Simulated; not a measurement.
# C2H6N−: single points with varied inputs, part 2 of 2

Gaussian basis; the settings change from run to run.

## (7) rPW86-PBE/aug-cc-pVTZ

This run has high accuracy, the search for lower states set to off.

File in.yaml:

```yaml
crystal:
  periodic: [false, false, false]
  atoms:
    - {symbol: C, position_ang: [-0.215547, 0.815397, -0.773220]}
    - {symbol: N, position_ang: [0.473268, -0.400468, -0.660073]}
    - {symbol: C, position_ang: [0.309995, -0.895321, 0.641489]}
    - {symbol: H, position_ang: [-1.330560, 0.751972, -0.567828]}
    - {symbol: H, position_ang: [-0.118525, 1.248187, -1.781921]}
    - {symbol: H, position_ang: [0.125452, 1.624678, -0.053324]}
    - {symbol: H, position_ang: [-0.767274, -1.081610, 0.948507]}
    - {symbol: H, position_ang: [0.834452, -1.853960, 0.783431]}
    - {symbol: H, position_ang: [0.688738, -0.208865, 1.462950]}
basis:
  gaussian: {orbitals: aug-cc-pVTZ}
total_charge: -1
hamiltonian: {xc: {name: rPW86-PBE}}
accuracy: high
scf: {lower_state_search: off}
output: {forces: true}
```

Command:

```sh
> dft run in.yaml --threads 2 --pin off --events-out ev --progress --plain --max-ram 32768MiB --backend cpu
```

Output:

```text
Functional definition: rPW86-PBE
  name "rPW86-PBE"
  cite "Murray, Lee & Langreth, J. Chem. Theory Comput. 5, 2754 (2009) doi:10.1021/ct900365q"
  cite "Perdew, Burke & Ernzerhof, Phys. Rev. Lett. 77, 3865 (1996) doi:10.1103/PhysRevLett.77.3865"
  parent pbe
  exchange = rpw86_x
  correlation = pbe_c
these checks for a lower state are left out or cut short: stability, starts, cluster_reference, orbital_swaps, neighbouring_geometries, increment
4233 factors; integrals over basis functions are off by at most 3.0e-9 eV
mean field evaluation 1: about -3662.1877 eV, gradient 5.6e1 eV
mean field evaluation 2: about -3475.8415 eV, gradient 2.1e2 eV
mean field evaluation 4: about -3667.3324 eV, gradient 3.9e1 eV
mean field evaluation 8: about -3670.3991 eV, gradient 1.9e-1 eV
mean field evaluation 16: about -3670.3990 eV, gradient 5.2e-4 eV
mean field -3670.39900313 eV, -134.8846754791 hartree, gradient 3.0e-8 eV, S^2 0.000000; 0 other end points of the search recorded, 0 dependent functions left out
the calculation of the forces begins
reference -3670.39901496 eV, -134.8846759139 hartree; 13, 13 occupied and 263, 263 virtual orbitals, 4233 factors
Total energy: -3670.39901496 eV, -134.8846759139 hartree
Atom 0 at    -0.215547     0.815397    -0.773220 Å, force    -0.121739     0.370219    -0.283114 eV/Å
Atom 1 at     0.473268    -0.400468    -0.660073 Å, force     0.161668    -0.136959    -0.225621 eV/Å
Atom 2 at     0.309995    -0.895321     0.641489 Å, force     0.099846    -0.351514     0.313674 eV/Å
Atom 3 at    -1.330560     0.751972    -0.567828 Å, force    -0.129769    -0.031453     0.043442 eV/Å
Atom 4 at    -0.118525     1.248187    -1.781921 Å, force     0.002009     0.040562    -0.074409 eV/Å
Atom 5 at     0.125452     1.624678    -0.053324 Å, force     0.049753     0.076265     0.106814 eV/Å
Atom 6 at    -0.767274    -1.081610     0.948507 Å, force    -0.139169    -0.000523     0.017840 eV/Å
Atom 7 at     0.834452    -1.853960     0.783431 Å, force     0.037089    -0.073644     0.020027 eV/Å
Atom 8 at     0.688738    -0.208865     1.462950 Å, force     0.040312     0.107048     0.081347 eV/Å
Dipole moment:     0.002594    -0.002204    -0.003630 e Å
Checks for a lower state left out: stability, starts, cluster_reference, orbital_swaps, neighbouring_geometries, increment
```

It took 37 s on 2 threads, shared host; peak memory 1.6 GiB.

Largest force 0.482 eV/Å.

## (8) B2PLYP/cc-pVTZ-DK

Edit in.yaml of step 7 so:

```diff
@@ -13,7 +13,4 @@
 basis:
-  gaussian: {orbitals: aug-cc-pVTZ}
+  gaussian: {orbitals: cc-pVTZ-DK}
 total_charge: -1
-hamiltonian: {xc: {name: rPW86-PBE}}
-accuracy: high
-scf: {lower_state_search: off}
-output: {forces: true}
+hamiltonian: {xc: {name: B2PLYP}}
```

Launched as before.

Output:

```text
Functional definition: B2PLYP
  name "B2PLYP"
  cite "Grimme, J. Chem. Phys. 124, 034108 (2006) doi:10.1063/1.2148954"
  cite "Becke, Phys. Rev. A 38, 3098 (1988) doi:10.1103/PhysRevA.38.3098"
  cite "Lee, Yang & Parr, Phys. Rev. B 37, 785 (1988) doi:10.1103/PhysRevB.37.785"
  parameter a = 0.53
  parameter c = 0.27
  exchange = (1 - a)*b88_x + a*exact_x
  correlation = (1 - c)*lyp_c + c*(mp2_os + mp2_ss)
989 factors; integrals over basis functions are off by at most 1.1e-3 eV
mean field evaluation 1: about -3652.8536 eV, gradient 2.5e1 eV
mean field evaluation 2: about -3652.8538 eV, gradient 2.5e1 eV
mean field evaluation 4: about -3654.3544 eV, gradient 4.2e0 eV
mean field evaluation 8: about -3654.3895 eV, gradient 4.2e-2 eV
mean field evaluation 16: about -3654.3895 eV, gradient 7.9e-6 eV
mean field -3654.38954251 eV, -134.2963386531 hartree, gradient 7.9e-6 eV, S^2 0.000000; 0 other end points of the search recorded, 0 dependent functions left out
3 core orbitals not correlated: weight in the atoms' cores, before any rotation towards them, 1.000 or more for the frozen orbitals, at most 0.000 for the correlated occupied ones
reference -3654.38969729 eV, -134.2963443412 hartree; 10, 10 occupied and 161, 161 virtual orbitals, 989 factors
second order -19.65924981 eV of doubles, -0.00000000 eV of singles
Total energy: -3659.69769474 eV, -134.4914096495 hartree
Relativity: scalar
```

Wall time 3.6 s (2 threads, shared host).

## (9) CAM-B3LYP/def2-mTZVP

This run has multiplicity 3, restricted open-shell orbitals, density fitting with def2-universal-jkfit, D3(BJ) dispersion.

Edit in.yaml of step 8 so:

```diff
@@ -13,4 +13,6 @@
 basis:
-  gaussian: {orbitals: cc-pVTZ-DK}
+  gaussian: {orbitals: def2-mTZVP, fitting: {mean_field: def2-universal-jkfit}}
 total_charge: -1
-hamiltonian: {xc: {name: B2PLYP}}
+magnetization: {spin_polarized: false, initial_magnetization: 2}
+hamiltonian: {xc: {name: CAM-B3LYP}, dispersion: d3bj}
+output: {forces: true}
```

Launched as before.

Output:

```text
Functional definition: CAM-B3LYP
  name "CAM-B3LYP"
  cite "Yanai, Tew & Handy, Chem. Phys. Lett. 393, 51 (2004) doi:10.1016/j.cplett.2004.06.011"
  cite "Iikura, Tsuneda, Yanai & Hirao, J. Chem. Phys. 115, 3540 (2001) doi:10.1063/1.1383587"
  cite "Becke, Phys. Rev. A 38, 3098 (1988) doi:10.1103/PhysRevA.38.3098"
  cite "Lee, Yang & Parr, Phys. Rev. B 37, 785 (1988) doi:10.1103/PhysRevB.37.785"
  cite "Vosko, Wilk & Nusair, Can. J. Phys. 58, 1200 (1980) doi:10.1139/p80-159"
  parameter alpha = 0.19
  parameter beta = 0.46
  parameter omega = 0.33/bohr
  parameter ac = 0.81
  # Exact exchange under (alpha + beta erf(omega r))/r, Becke's under what is left of 1/r.
  exchange = (1 - alpha - beta)*b88_x + beta*b88_x_sr(omega) + alpha*exact_x + beta*exact_x_lr(omega)
  correlation = (1 - ac)*vwn5_c + ac*lyp_c
335 factors; integrals over basis functions are off by at most 4.1e-1 eV
335 factors; integrals over basis functions are off by at most 5.1e-7 eV
mean field evaluation 1: about -3654.9541 eV, gradient 2.0e1 eV
mean field evaluation 2: about -3654.9558 eV, gradient 2.0e1 eV
mean field evaluation 4: about -3656.0535 eV, gradient 3.3e0 eV
mean field evaluation 8: about -3656.0822 eV, gradient 7.7e-2 eV
mean field evaluation 16: about -3656.0822 eV, gradient 6.5e-5 eV
mean field -3656.08224836 eV, -134.3585444458 hartree, gradient 3.1e-5 eV, S^2 2.000000; 2 other end points of the search recorded, 0 dependent functions left out
the calculation of the forces begins
reference -3656.08237000 eV, -134.3585489157 hartree; 14, 12 occupied and 61, 63 virtual orbitals, 335 factors
Total energy: -3656.16661404 eV, -134.3616448272 hartree
Atom 0 at    -0.215547     0.815397    -0.773220 Å, force    -0.870271     1.730476    -0.472250 eV/Å
Atom 1 at     0.473268    -0.400468    -0.660073 Å, force     0.025448    -0.021662    -0.035613 eV/Å
Atom 2 at     0.309995    -0.895321     0.641489 Å, force    -0.045209    -0.955687     1.749060 eV/Å
Atom 3 at    -1.330560     0.751972    -0.567828 Å, force     0.551542    -0.282012     0.070495 eV/Å
Atom 4 at    -0.118525     1.248187    -1.781921 Å, force     0.038108     0.037521    -0.171394 eV/Å
Atom 5 at     0.125452     1.624678    -0.053324 Å, force     0.002433    -0.610982    -0.123633 eV/Å
Atom 6 at    -0.767274    -1.081610     0.948507 Å, force     0.375523     0.291278    -0.403625 eV/Å
Atom 7 at     0.834452    -1.853960     0.783431 Å, force     0.096016    -0.151002    -0.015501 eV/Å
Atom 8 at     0.688738    -0.208865     1.462950 Å, force    -0.173590    -0.037930    -0.597539 eV/Å
Dipole moment:     0.191991    -0.162461    -0.267772 e Å
```

Run time: 1.9 s. Hardware: 2 threads, shared host.

Largest force 1.994 eV/Å.

## (10) LC-wPBE/def2-TZVP

Options: charge 0, multiplicity 2, restricted open-shell orbitals, atoms shaken by 0.15 Å, a grid of angular degree 47, a point charge of 1.00 e beside it.

File in.yaml:

```yaml
crystal:
  periodic: [false, false, false]
  atoms:
    - {symbol: C, position_ang: [-0.139325, 1.126807, -0.704365]}
    - {symbol: N, position_ang: [0.464028, -0.314141, -0.669794]}
    - {symbol: C, position_ang: [0.360739, -1.090984, 0.473873]}
    - {symbol: H, position_ang: [-1.292656, 0.775199, -0.792611]}
    - {symbol: H, position_ang: [-0.008410, 1.138591, -1.688251]}
    - {symbol: H, position_ang: [0.055116, 1.656521, 0.025323]}
    - {symbol: H, position_ang: [-1.086869, -0.915149, 1.081954]}
    - {symbol: H, position_ang: [0.881667, -1.683209, 0.805043]}
    - {symbol: H, position_ang: [0.472676, -0.386830, 1.614393]}
basis:
  gaussian: {orbitals: def2-TZVP, final_grid: {core_spheres: 20, valence_spheres: 16, degree: 47}, point_charges: [{charge: 1.00, position_ang: [3.923, -0.282, 0.310]}]}
magnetization: {spin_polarized: false, initial_magnetization: 1}
hamiltonian: {xc: {name: LC-wPBE}}
```

Launched as before.

Output:

```text
Functional definition: LC-wPBE
  name "LC-wPBE"
  cite "Vydrov & Scuseria, J. Chem. Phys. 125, 234109 (2006) doi:10.1063/1.2409292"
  cite "Heyd & Scuseria, J. Chem. Phys. 120, 7274 (2004) doi:10.1063/1.1668634"
  cite "Ernzerhof & Perdew, J. Chem. Phys. 109, 3313 (1998) doi:10.1063/1.476928"
  cite "Perdew, Burke & Ernzerhof, Phys. Rev. Lett. 77, 3865 (1996) doi:10.1103/PhysRevLett.77.3865"
  parent pbe
  parameter omega = 0.4/bohr
  exchange = pbe_x_sr(omega) + exact_x_lr(omega)
  correlation = pbe_c
779 factors; their error is unknown
275 factors; integrals over basis functions are off by at most 2.2e-5 eV
mean field evaluation 1: about -3647.8290 eV, gradient 4.1e1 eV
mean field evaluation 2: about -3646.5218 eV, gradient 4.7e1 eV
mean field evaluation 4: about -3652.6814 eV, gradient 2.4e0 eV
mean field evaluation 8: about -3652.7363 eV, gradient 2.4e-1 eV
mean field evaluation 16: about -3652.7151 eV, gradient 1.0e-3 eV
mean field -3652.71506621 eV, -134.2348027840 hartree, gradient 3.1e-5 eV, S^2 0.750000; 0 other end points of the search recorded, 0 dependent functions left out
reference -3652.71506622 eV, -134.2348027842 hartree; 13, 12 occupied and 116, 117 virtual orbitals, 779 factors
Total energy: -3652.71506622 eV, -134.2348027842 hartree
```

Wall time 3.9 s (2 threads, shared host).

## (11) All runs side by side

```
                 level  charge  multiplicity              geometry  functions  energy (eV)   time
B2GP-PLYP/x2c-TZVPPall       0             2                shaken        177    -3653.157  6.5 s
      B97/x2c-TZVPPall      -1             1               relaxed        177    -3662.065  3.8 s
       PBEsol/def2-SVP      -1             1               relaxed         72    -3636.956  2.8 s
           HSE06/6-31G      -1             1               relaxed         39    -3653.820  1.4 s
   wB97X-V/aug-cc-pVTZ      -1             1               relaxed        276    -3660.533   15 s
 rPW86-PBE/aug-cc-pVTZ      -1             1               relaxed        276    -3670.399   37 s
     B2PLYP/cc-pVTZ-DK      -1             1               relaxed        174    -3659.698  3.6 s
  CAM-B3LYP/def2-mTZVP      -1             3               relaxed         75    -3656.167  1.9 s
     LC-wPBE/def2-TZVP       0             2  shaken, point charge        129    -3652.715  3.9 s
```

## (12) What came out

What follows sums up all 2 parts.

| quantity | value |
| --- | --- |
| runs | 9 |
| quickest | HSE06/6-31G, 1.4 s |
| slowest | rPW86-PBE/aug-cc-pVTZ, 37 s |
| spread of total energies, same state and geometry | 33.4 eV |

**Reading.** rPW86-PBE/aug-cc-pVTZ took 27 times as long as HSE06/6-31G. The jobs differ in tasks and options as well as level. Total energies at one charge and spin differ by 33 eV between levels, so only differences within one level mean anything. At the PBE0-D4/def2-TZVPD geometry and in the same state, runs without warnings or point charges leave forces up to 1.50 eV/Å (PBEsol/def2-SVP).
